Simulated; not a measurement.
# H3S+ (triplet): trial inputs and their diagnosis at distance S1–H2 = 1.485 Å

1 input is run for H3S+ (triplet) as typed; the log has to tell whether the result can be used and what must change.

Computed with an electronic-structure code, Gaussian basis. Level: the settings change from run to run.

## 1. What is computed

The geometry derives from a PBE0/def2-TZVP stationary point (not a proven minimum). One bond is set to the value named and the two fragments are kept rigid.

4 atoms, charge 1, spin multiplicity 3.

Atoms are counted from 1 here; the program's logs count them from 0.

Bond lengths: S1–H2 1.485 Å, S1–H3 1.520 Å, S1–H4 1.520 Å. Angles: H2–S1–H3 89.9°, H2–S1–H4 89.9°, H3–S1–H4 179.9°.

## 2. Attempt 1

in.yaml

```yaml
crystal:
  periodic: [false, false, false]
  atoms:
    - {symbol: S, position_ang: [0.000000, -0.042767, 0.000000]}
    - {symbol: H, position_ang: [0.000000, 1.442233, 0.000000]}
    - {symbol: H, position_ang: [0.000000, -0.040856, 1.520127]}
    - {symbol: H, position_ang: [0.000000, -0.040856, -1.520127]}
basis:
  gaussian: {orbitals: 6-31G}
total_charge: 1
magnetization: {spin_polarized: false, initial_magnetization: 2}
correlation: {method: ccsd_t, frozen_orbitals: {S: 0}}
output: {forces: true}
```

Launch:

```console
> dft run in.yaml --threads 1 --pin off --events-out ev --progress --plain --max-ram 2393MiB
```

What it wrote:

```text
Functional definition: HF
  name "HF"
  cite "Fock, Z. Phys. 61, 126 (1930) doi:10.1007/BF01340294"
  parent pbe
  exchange = exact_x
  correlation = 0
Error: "frozen_orbitals" has no count for H
```

Run time: 0.03 s. 

Diagnosis: The run was refused. The frozen-orbital counts are incomplete or too large. Fix: leave frozen_orbitals out, or give each element a count that its core has.

## 3. How the runs ended

```
attempt                  level    ended                                                  cause    time
      1  CCSD(T) on ROHF/6-31G  refused  the frozen-orbital counts are incomplete or too large  0.03 s
```

1 refused.

Hardware: one thread of Intel Xeon 6975P-C. The host was shared with other jobs. The program was a development build.
